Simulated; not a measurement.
# C2H4ClNO: one molecule under many settings

How do the results and run time of C2H4ClNO respond when the settings are drawn wide?

Method: the settings change from run to run; program: unnamed code, Gaussian basis.

## 1. The relaxed structure

The geometry comes from an earlier relaxation with PBE0-D4 in a triple-zeta def2 set; it is a stationary point, not always the lowest conformer.

SMILES `COC(=N)Cl`, 9 atoms, charge 0, spin multiplicity 1.

Atoms are counted from 1 here; the program's logs count them from 0.

Bond lengths: C1–O2 1.418 Å, C1–H6 1.087 Å, C1–H7 1.094 Å, C1–H8 1.094 Å, O2–C3 1.337 Å, C3–N4 1.252 Å, C3–Cl5 1.725 Å, N4–H9 1.016 Å. Angles: O2–C1–H6 105.8°, O2–C1–H7 111.0°, O2–C1–H8 111.0°, H6–C1–H7 109.5°, H6–C1–H8 109.5°, H7–C1–H8 109.9°, C1–O2–C3 116.1°, O2–C3–N4 131.2°, O2–C3–Cl5 108.7°, N4–C3–Cl5 120.1°, C3–N4–H9 112.7°.

## 2. revPBE0/def2-TZVP

File in.yaml:

```yaml
crystal:
  periodic: [false, false, false]
  atoms:
    - {symbol: C, position_ang: [-0.963329, -0.663576, 0.045133]}
    - {symbol: O, position_ang: [-0.569823, 0.670098, -0.230250]}
    - {symbol: C, position_ang: [0.738952, 0.927057, -0.142680]}
    - {symbol: N, position_ang: [1.707023, 0.187600, 0.145597]}
    - {symbol: Cl, position_ang: [1.000551, 2.591921, -0.512745]}
    - {symbol: H, position_ang: [-2.043979, -0.684279, -0.073325]}
    - {symbol: H, position_ang: [-0.702114, -0.945519, 1.069155]}
    - {symbol: H, position_ang: [-0.504454, -1.361148, -0.661390]}
    - {symbol: H, position_ang: [1.425871, -0.768353, 0.343305]}
basis:
  gaussian: {orbitals: def2-TZVP}
hamiltonian: {xc: {name: revPBE0}}
```

Launch:

```
$ dft run in.yaml --threads 2 --pin off --events-out ev --progress --plain --max-ram 4352MiB
```

The program printed:

```text
Functional definition: revPBE0
  name "revPBE0"
  cite "Zhang & Yang, Phys. Rev. Lett. 80, 890 (1998) doi:10.1103/PhysRevLett.80.890"
  cite "Adamo & Barone, J. Chem. Phys. 110, 6158 (1999) doi:10.1063/1.478522"
  cite "Perdew, Burke & Ernzerhof, Phys. Rev. Lett. 77, 3865 (1996) doi:10.1103/PhysRevLett.77.3865"
  parameter a = 0.25
  parameter kappa = 1.245
  parameter beta = 0.06672455060314922
  exchange = (1 - a)*pbe_x(kappa = kappa, mu = beta*pi^2/3) + a*exact_x
  correlation = pbe_c(beta = beta)
1110 factors; their error is unknown
mean field evaluation 1: about -18188.8821 eV, gradient 6.1e1 eV
mean field evaluation 2: about -18180.9041 eV, gradient 8.3e1 eV
mean field evaluation 4: about -18196.0472 eV, gradient 6.5e0 eV
mean field evaluation 8: about -18196.1282 eV, gradient 2.1e-1 eV
mean field evaluation 16: about -18196.1709 eV, gradient 1.7e-4 eV
mean field -18196.17091813 eV, -668.6969474338 hartree, gradient 1.8e-5 eV, S^2 0.000000; 0 other end points of the search recorded, 0 dependent functions left out
reference -18196.17095097 eV, -668.6969486405 hartree; 24, 24 occupied and 161, 161 virtual orbitals, 1110 factors
Total energy: -18196.17095097 eV, -668.6969486405 hartree
```

Wall time 4.4 s (2 threads of Arm Neoverse V1, shared host).

## 3. B97M-V/aug-cc-pVTZ

Options: charge -1, multiplicity 2, restricted open-shell orbitals, coordinates scaled by 1.25, density fitting with def2-universal-jkfit, a point charge of -1.00 e beside it.

File in.yaml:

```yaml
crystal:
  periodic: [false, false, false]
  atoms:
    - {symbol: C, position_ang: [-1.204161, -0.829470, 0.056416]}
    - {symbol: O, position_ang: [-0.712278, 0.837622, -0.287813]}
    - {symbol: C, position_ang: [0.923689, 1.158821, -0.178349]}
    - {symbol: N, position_ang: [2.133779, 0.234499, 0.181996]}
    - {symbol: Cl, position_ang: [1.250689, 3.239902, -0.640931]}
    - {symbol: H, position_ang: [-2.554973, -0.855349, -0.091656]}
    - {symbol: H, position_ang: [-0.877643, -1.181899, 1.336444]}
    - {symbol: H, position_ang: [-0.630567, -1.701435, -0.826737]}
    - {symbol: H, position_ang: [1.782339, -0.960441, 0.429132]}
basis:
  gaussian: {orbitals: aug-cc-pVTZ, fitting: {mean_field: def2-universal-jkfit}, point_charges: [{charge: -1.00, position_ang: [5.280, -0.931, 0.931]}]}
total_charge: -1
magnetization: {spin_polarized: false, initial_magnetization: 1}
hamiltonian: {xc: {name: B97M-V}}
```

Same command.

The program printed, cut to the lines that bear on the results:

```text
Functional definition: B97M-V
  name "B97M-V"
  cite "Mardirossian & Head-Gordon, J. Chem. Phys. 142, 074111 (2015) doi:10.1063/1.4907719"
  cite "Becke, J. Chem. Phys. 107, 8554 (1997) doi:10.1063/1.475007"
  cite "Vydrov & Van Voorhis, J. Chem. Phys. 133, 244103 (2010) doi:10.1063/1.3521275"
  # Of w^i u^j: cxij and so on, Table III.
[...]
  gx(w, u) = cx00 + cx01*u + cx02*u^2 + (cx10 + cx11*u)*w
  gss(w, u) = css00 + css02*u^2 + css10*w + (css32*w^3 + css42*w^4)*u^2
  gos(w, u) = cos00 + cos01*u + cos03*u^3 + cos10*w + cos32*w^3*u^2
[...]
      + integral(e_c_pw_mod_opposite_spin*gos(b97_w_opposite, b97_u_opposite)) + vv10(b, c)
504 factors; integrals over basis functions are off by at most 1.2e0 eV
[...]
mean field -18186.92688970 eV, -668.3572356547 hartree, gradient 2.8e-5 eV, S^2 0.750000; 5 other end points of the search recorded, 0 dependent functions left out
reference -18186.92699203 eV, -668.3572394151 hartree; 25, 24 occupied and 301, 302 virtual orbitals, 504 factors
Total energy: -18186.92699203 eV, -668.3572394151 hartree
```

Wall time 1.8 min (2 threads of Arm Neoverse V1, shared host); peak memory 1 GiB.

## 4. HSE06/def2-TZVPP

Set apart from the defaults: charge -1, multiplicity 2, high accuracy.

File in.yaml:

```yaml
crystal:
  periodic: [false, false, false]
  atoms:
    - {symbol: C, position_ang: [-0.963329, -0.663576, 0.045133]}
    - {symbol: O, position_ang: [-0.569823, 0.670098, -0.230250]}
    - {symbol: C, position_ang: [0.738952, 0.927057, -0.142680]}
    - {symbol: N, position_ang: [1.707023, 0.187600, 0.145597]}
    - {symbol: Cl, position_ang: [1.000551, 2.591921, -0.512745]}
    - {symbol: H, position_ang: [-2.043979, -0.684279, -0.073325]}
    - {symbol: H, position_ang: [-0.702114, -0.945519, 1.069155]}
    - {symbol: H, position_ang: [-0.504454, -1.361148, -0.661390]}
    - {symbol: H, position_ang: [1.425871, -0.768353, 0.343305]}
basis:
  gaussian: {orbitals: def2-TZVPP}
total_charge: -1
magnetization: {spin_polarized: true, initial_magnetization: 1}
hamiltonian: {xc: {name: HSE06}}
accuracy: high
```

The command is unchanged.

The program printed, cut to the lines that bear on the results:

```text
Functional definition: HSE06
  name "HSE06"
  cite "Heyd, Scuseria & Ernzerhof, J. Chem. Phys. 118, 8207 (2003) doi:10.1063/1.1564060"
  cite "Krukau, Vydrov, Izmaylov & Scuseria, J. Chem. Phys. 125, 224106 (2006) doi:10.1063/1.2404663"
  cite "Heyd & Scuseria, J. Chem. Phys. 120, 7274 (2004) doi:10.1063/1.1668634"
  cite "Ernzerhof & Perdew, J. Chem. Phys. 109, 3313 (1998) doi:10.1063/1.476928"
  cite "Perdew, Burke & Ernzerhof, Phys. Rev. Lett. 77, 3865 (1996) doi:10.1103/PhysRevLett.77.3865"
  parent pbe
[...]
  # The whole range is PBE's own exchange, as in plane waves. The composition of these papers is wPBEh.
[...]
3895 factors; integrals over basis functions are off by at most 2.8e-8 eV
105 factors; integrals over basis functions are off by at most 1.1e-9 eV
[...]
mean field -18187.73632330 eV, -668.3869817909 hartree, gradient 1.5e-8 eV, S^2 0.751139; 6 other end points of the search recorded, 0 dependent functions left out
reference -18187.73632681 eV, -668.3869819197 hartree; 25, 24 occupied and 197, 198 virtual orbitals, 3895 factors
Total energy: -18187.73632681 eV, -668.3869819197 hartree
```

Wall time 4 min (2 threads of Arm Neoverse V1, shared host); peak memory 1.7 GiB.

⟨S²⟩ 0.751.

## 5. B2GP-PLYP/def2-SVP

Set apart from the defaults: unrestricted orbitals, atoms shaken by 0.08 Å, a point charge of 0.50 e beside it.

File in.yaml:

```yaml
crystal:
  periodic: [false, false, false]
  atoms:
    - {symbol: C, position_ang: [-1.011916, -0.713657, 0.134763]}
    - {symbol: O, position_ang: [-0.593018, 0.817089, -0.206187]}
    - {symbol: C, position_ang: [0.716351, 1.029240, -0.297455]}
    - {symbol: N, position_ang: [1.744754, 0.164321, 0.115391]}
    - {symbol: Cl, position_ang: [0.928291, 2.620420, -0.602612]}
    - {symbol: H, position_ang: [-2.008655, -0.546960, -0.135533]}
    - {symbol: H, position_ang: [-0.697637, -0.834447, 1.203762]}
    - {symbol: H, position_ang: [-0.468075, -1.333864, -0.525771]}
    - {symbol: H, position_ang: [1.423770, -0.705597, 0.149850]}
basis:
  gaussian: {orbitals: def2-SVP, point_charges: [{charge: 0.50, position_ang: [4.595, 0.252, -0.635]}]}
magnetization: {spin_polarized: true, initial_magnetization: 0}
hamiltonian: {xc: {name: B2GP-PLYP}}
```

The command is unchanged.

The program printed, cut to the lines that bear on the results:

```text
Functional definition: B2GP-PLYP
  name "B2GP-PLYP"
  cite "Karton, Tarnopolsky, Lamère, Schatz & Martin, J. Phys. Chem. A 112, 12868 (2008) doi:10.1021/jp801805p"
  cite "Becke, Phys. Rev. A 38, 3098 (1988) doi:10.1103/PhysRevA.38.3098"
  cite "Lee, Yang & Parr, Phys. Rev. B 37, 785 (1988) doi:10.1103/PhysRevB.37.785"
[...]
931 factors; integrals over basis functions are off by at most 1.3e-3 eV
[...]
mean field -18167.47363745 eV, -667.6423418203 hartree, gradient 3.4e-6 eV, S^2 0.000000; 2 other end points of the search recorded, 0 dependent functions left out
9 core orbitals not correlated: weight in the atoms' cores, before any rotation towards them, 1.000 or more for the frozen orbitals, at most 0.000 for the correlated occupied ones
reference -18167.47374327 eV, -667.6423457094 hartree; 15, 15 occupied and 70, 70 virtual orbitals, 931 factors
second order -24.31881887 eV of doubles, -0.00000000 eV of singles
Total energy: -18176.22851807 eV, -667.9640777488 hartree
```

Run time: 4.7 s. Hardware: 2 threads of Arm Neoverse V1, shared host.

⟨S²⟩ 0.000.

## 6. PBE-QIDH/STO-3G

Options: multiplicity 3, high accuracy.

File in.yaml:

```yaml
crystal:
  periodic: [false, false, false]
  atoms:
    - {symbol: C, position_ang: [-0.963329, -0.663576, 0.045133]}
    - {symbol: O, position_ang: [-0.569823, 0.670098, -0.230250]}
    - {symbol: C, position_ang: [0.738952, 0.927057, -0.142680]}
    - {symbol: N, position_ang: [1.707023, 0.187600, 0.145597]}
    - {symbol: Cl, position_ang: [1.000551, 2.591921, -0.512745]}
    - {symbol: H, position_ang: [-2.043979, -0.684279, -0.073325]}
    - {symbol: H, position_ang: [-0.702114, -0.945519, 1.069155]}
    - {symbol: H, position_ang: [-0.504454, -1.361148, -0.661390]}
    - {symbol: H, position_ang: [1.425871, -0.768353, 0.343305]}
basis:
  gaussian: {orbitals: STO-3G}
magnetization: {spin_polarized: true, initial_magnetization: 2}
hamiltonian: {xc: {name: PBE-QIDH}}
accuracy: high
output: {forces: true}
```

Same command.

The program printed, cut to the lines that bear on the results:

```text
Functional definition: PBE-QIDH
  name "PBE-QIDH"
  cite "Brémond, Sancho-García, Pérez-Jiménez & Adamo, J. Chem. Phys. 141, 031101 (2014) doi:10.1063/1.4890314"
  cite "Perdew, Burke & Ernzerhof, Phys. Rev. Lett. 77, 3865 (1996) doi:10.1103/PhysRevLett.77.3865"
[...]
681 factors; integrals over basis functions are off by at most 2.8e-8 eV
[...]
mean field -17962.52331291 eV, -660.1105563137 hartree, gradient 4.4e-8 eV, S^2 2.008766; 2 other end points of the search recorded, 0 dependent functions left out
9 core orbitals not correlated: weight in the atoms' cores, before any rotation towards them, 1.000 or more for the frozen orbitals, at most 0.000 for the correlated occupied ones
reference -17962.52331357 eV, -660.1105563381 hartree; 16, 14 occupied and 8, 10 virtual orbitals, 681 factors
second order -5.23084295 eV of doubles, -0.00000000 eV of singles
[...]
Total energy: -17964.26692789 eV, -660.1746329824 hartree
Atom 0 at    -0.963329    -0.663576     0.045133 Å, force    -0.028834    -0.851091     0.200942 eV/Å
Atom 1 at    -0.569823     0.670098    -0.230250 Å, force    -3.410927     0.779400    -0.575677 eV/Å
Atom 2 at     0.738952     0.927057    -0.142680 Å, force   -10.557002     9.193679    -3.417439 eV/Å
Atom 3 at     1.707023     0.187600     0.145597 Å, force    14.441438    -8.584640     3.712757 eV/Å
Atom 4 at     1.000551     2.591921    -0.512745 Å, force     0.556987     2.168683    -0.456884 eV/Å
Atom 5 at    -2.043979    -0.684279    -0.073325 Å, force    -0.548920    -0.148241    -0.027051 eV/Å
Atom 6 at    -0.702114    -0.945519     1.069155 Å, force     0.008453    -0.284510     0.392370 eV/Å
Atom 7 at    -0.504454    -1.361148    -0.661390 Å, force     0.077325    -0.429492    -0.210990 eV/Å
Atom 8 at     1.425871    -0.768353     0.343305 Å, force    -0.538521    -1.843789     0.381972 eV/Å
Dipole moment:    -0.500572    -0.843559     0.145556 e Å
```

Wall time 12 s (2 threads of Arm Neoverse V1, shared host).

Largest force 17.206 eV/Å, dipole 4.76 D, ⟨S²⟩ 2.009.

## 7. wB97M-V/def2-SVPD

Options: unrestricted orbitals, atoms shaken by 0.03 Å.

File in.yaml:

```yaml
crystal:
  periodic: [false, false, false]
  atoms:
    - {symbol: C, position_ang: [-1.031625, -0.617821, 0.061618]}
    - {symbol: O, position_ang: [-0.536053, 0.638266, -0.272997]}
    - {symbol: C, position_ang: [0.768163, 0.906632, -0.154564]}
    - {symbol: N, position_ang: [1.717695, 0.288679, 0.118677]}
    - {symbol: Cl, position_ang: [1.023181, 2.623849, -0.534257]}
    - {symbol: H, position_ang: [-2.057022, -0.701018, -0.084154]}
    - {symbol: H, position_ang: [-0.722960, -0.970148, 1.020637]}
    - {symbol: H, position_ang: [-0.531135, -1.323965, -0.663457]}
    - {symbol: H, position_ang: [1.440678, -0.758792, 0.327543]}
basis:
  gaussian: {orbitals: def2-SVPD}
magnetization: {spin_polarized: true, initial_magnetization: 0}
hamiltonian: {xc: {name: wB97M-V}}
```

The command is unchanged.

The program printed, cut to the lines that bear on the results:

```text
Functional definition: wB97M-V
  name "wB97M-V"
  cite "Mardirossian & Head-Gordon, J. Chem. Phys. 144, 214110 (2016) doi:10.1063/1.4952647"
  cite "Becke, J. Chem. Phys. 107, 8554 (1997) doi:10.1063/1.475007"
  cite "Vydrov & Van Voorhis, J. Chem. Phys. 133, 244103 (2010) doi:10.1063/1.3521275"
  # Of w^i u^j: cxij and so on, Table III.
[...]
  gx(w, u) = 1 - cx + cx01*u + cx10*w
  gss(w, u) = css00 + css04*u^4 + css10*w + css20*w^2 + css43*w^4*u^3
  gos(w, u) = cos00 + cos10*w + (cos20 + cos21*u)*w^2 + (cos60 + cos61*u)*w^6
[...]
      + integral(e_c_pw_mod_opposite_spin*gos(b97_w_opposite, b97_u_opposite)) + vv10(b, c)
1230 factors; their error is unknown
458 factors; integrals over basis functions are off by at most 1.9e-5 eV
[...]
mean field -18187.19210395 eV, -668.3669820984 hartree, gradient 3.8e-5 eV, S^2 0.000000; 0 other end points of the search recorded, 0 dependent functions left out
reference -18187.19215526 eV, -668.3669839840 hartree; 24, 24 occupied and 118, 118 virtual orbitals, 1230 factors
Total energy: -18187.19215526 eV, -668.3669839840 hartree
```

Run time: 18 s. Hardware: 2 threads of Arm Neoverse V1, shared host; peak memory 0.68 GiB.

⟨S²⟩ 0.000.

## 8. SVWN5/def2-TZVPD

File in.yaml:

```yaml
crystal:
  periodic: [false, false, false]
  atoms:
    - {symbol: C, position_ang: [-0.963329, -0.663576, 0.045133]}
    - {symbol: O, position_ang: [-0.569823, 0.670098, -0.230250]}
    - {symbol: C, position_ang: [0.738952, 0.927057, -0.142680]}
    - {symbol: N, position_ang: [1.707023, 0.187600, 0.145597]}
    - {symbol: Cl, position_ang: [1.000551, 2.591921, -0.512745]}
    - {symbol: H, position_ang: [-2.043979, -0.684279, -0.073325]}
    - {symbol: H, position_ang: [-0.702114, -0.945519, 1.069155]}
    - {symbol: H, position_ang: [-0.504454, -1.361148, -0.661390]}
    - {symbol: H, position_ang: [1.425871, -0.768353, 0.343305]}
basis:
  gaussian: {orbitals: def2-TZVPD}
hamiltonian: {xc: {name: SVWN5}}
output: {forces: true}
```

Same command.

The program printed, cut to the lines that bear on the results:

```text
Functional definition: SVWN5
  name "SVWN5"
  cite "Dirac, Proc. Camb. Phil. Soc. 26, 376 (1930) doi:10.1017/S0305004100016108"
  cite "Slater, Phys. Rev. 81, 385 (1951) doi:10.1103/PhysRev.81.385"
  cite "Vosko, Wilk & Nusair, Can. J. Phys. 58, 1200 (1980) doi:10.1139/p80-159"
[...]
1195 factors; their error is unknown
[...]
mean field -18114.74957263 eV, -665.7047681759 hartree, gradient 1.9e-5 eV, S^2 0.000000; 0 other end points of the search recorded, 0 dependent functions left out
[...]
reference -18114.74962993 eV, -665.7047702816 hartree; 24, 24 occupied and 209, 209 virtual orbitals, 1195 factors
Total energy: -18114.74962993 eV, -665.7047702816 hartree
Atom 0 at    -0.963329    -0.663576     0.045133 Å, force     0.216996     0.491402    -0.093324 eV/Å
Atom 1 at    -0.569823     0.670098    -0.230250 Å, force    -0.016206    -0.060906     0.012240 eV/Å
Atom 2 at     0.738952     0.927057    -0.142680 Å, force    -0.105282     0.202557    -0.059279 eV/Å
Atom 3 at     1.707023     0.187600     0.145597 Å, force     0.120280     0.303374    -0.059619 eV/Å
Atom 4 at     1.000551     2.591921    -0.512745 Å, force    -0.064170    -0.098509     0.015988 eV/Å
Atom 5 at    -2.043979    -0.684279    -0.073325 Å, force    -0.336351    -0.011968    -0.035509 eV/Å
Atom 6 at    -0.702114    -0.945519     1.069155 Å, force     0.106696    -0.083724     0.327504 eV/Å
Atom 7 at    -0.504454    -1.361148    -0.661390 Å, force     0.169631    -0.216187    -0.223835 eV/Å
Atom 8 at     1.425871    -0.768353     0.343305 Å, force    -0.091595    -0.526040     0.115834 eV/Å
Dipole moment:    -0.508668    -0.552143     0.074575 e Å
```

Wall time 3.1 s (2 threads of Arm Neoverse V1, shared host).

Largest force 0.546 eV/Å, dipole 3.62 D.

## 9. wPBEh/def2-TZVP

Options: unrestricted orbitals, relativity set to scalar.

in.yaml, as its differences from that of step 8:

```diff
@@ -13,4 +13,5 @@
 basis:
-  gaussian: {orbitals: def2-TZVPD}
-hamiltonian: {xc: {name: SVWN5}}
+  gaussian: {orbitals: def2-TZVP}
+magnetization: {spin_polarized: true, initial_magnetization: 0}
+hamiltonian: {xc: {name: wPBEh}, pseudopotentials: {relativity: scalar}}
 output: {forces: true}
```

The command is unchanged.

The program printed, cut to the lines that bear on the results:

```text
Functional definition: wPBEh
  name "wPBEh"
  cite "Heyd, Scuseria & Ernzerhof, J. Chem. Phys. 118, 8207 (2003) doi:10.1063/1.1564060"
  cite "Krukau, Vydrov, Izmaylov & Scuseria, J. Chem. Phys. 125, 224106 (2006) doi:10.1063/1.2404663"
  cite "Heyd & Scuseria, J. Chem. Phys. 120, 7274 (2004) doi:10.1063/1.1668634"
  cite "Ernzerhof & Perdew, J. Chem. Phys. 109, 3313 (1998) doi:10.1063/1.476928"
  cite "Perdew, Burke & Ernzerhof, Phys. Rev. Lett. 77, 3865 (1996) doi:10.1103/PhysRevLett.77.3865"
  parent pbe
[...]
1110 factors; their error is unknown
82 factors; integrals over basis functions are off by at most 4.0e-7 eV
[...]
mean field -18228.32228522 eV, -669.8784883812 hartree, gradient 1.2e-5 eV, S^2 0.000000; 0 other end points of the search recorded, 0 dependent functions left out
[...]
reference -18228.32232032 eV, -669.8784896710 hartree; 24, 24 occupied and 161, 161 virtual orbitals, 1110 factors
Total energy: -18228.32232032 eV, -669.8784896710 hartree
Relativity: scalar
Atom 0 at    -0.963329    -0.663576     0.045133 Å, force    -0.024854    -0.053047     0.009796 eV/Å
Atom 1 at    -0.569823     0.670098    -0.230250 Å, force    -0.004569     0.027440    -0.007636 eV/Å
Atom 2 at     0.738952     0.927057    -0.142680 Å, force     0.045884     0.023228     0.001164 eV/Å
Atom 3 at     1.707023     0.187600     0.145597 Å, force    -0.028838     0.007084    -0.005410 eV/Å
Atom 4 at     1.000551     2.591921    -0.512745 Å, force     0.000699    -0.018321     0.004092 eV/Å
Atom 5 at    -2.043979    -0.684279    -0.073325 Å, force     0.012351     0.000085     0.001425 eV/Å
Atom 6 at    -0.702114    -0.945519     1.069155 Å, force    -0.004528     0.001724    -0.011653 eV/Å
Atom 7 at    -0.504454    -1.361148    -0.661390 Å, force    -0.006869     0.006494     0.008456 eV/Å
Atom 8 at     1.425871    -0.768353     0.343305 Å, force     0.010725     0.005313    -0.000233 eV/Å
Dipole moment:    -0.510031    -0.551849     0.074347 e Å
```

Run time: 8.5 s. Hardware: 2 threads of Arm Neoverse V1, shared host; peak memory 0.53 GiB.

Largest force 0.059 eV/Å, dipole 3.63 D, ⟨S²⟩ 0.000.

## 10. The runs in one table

| level | charge | multiplicity | geometry | functions | energy (eV) | time |
| --- | --- | --- | --- | --- | --- | --- |
| revPBE0/def2-TZVP | 0 | 1 | relaxed | 185 | -18196.171 | 4.4 s |
| B97M-V/aug-cc-pVTZ | -1 | 2 | scaled, point charge | 326 | -18186.927 | 1.8 min |
| HSE06/def2-TZVPP | -1 | 2 | relaxed | 222 | -18187.736 | 4 min |
| B2GP-PLYP/def2-SVP | 0 | 1 | shaken, point charge | 94 | -18176.229 | 4.7 s |
| PBE-QIDH/STO-3G | 0 | 3 | relaxed | 33 | -17964.267 | 12 s |
| wB97M-V/def2-SVPD | 0 | 1 | shaken | 142 | -18187.192 | 18 s |
| SVWN5/def2-TZVPD | 0 | 1 | relaxed | 233 | -18114.750 | 3.1 s |
| wPBEh/def2-TZVP | 0 | 1 | relaxed | 185 | -18228.322 | 8.5 s |

## 11. Outcome

| quantity | value |
| --- | --- |
| runs | 8 |
| quickest | SVWN5/def2-TZVPD, 3.1 s |
| slowest | HSE06/def2-TZVPP, 4 min |
| spread of total energies, same state and geometry | 113.6 eV |
| dipole, same state and geometry | 3.62 to 3.63 D |

Run time spans a factor of 77, from SVWN5/def2-TZVPD to HSE06/def2-TZVPP. The jobs differ in tasks and options as well as level. Total energies at one charge and spin differ by 114 eV between levels, so only differences within one level mean anything. Some of these runs are scalar-relativistic and others not, which shifts the totals of all-electron atoms past neon by eV; core potentials, where a basis has them, take the core out of the total altogether. At the PBE0-D4/def2-TZVP geometry and in the same state, runs without warnings or point charges leave forces up to 0.55 eV/Å (SVWN5/def2-TZVPD).
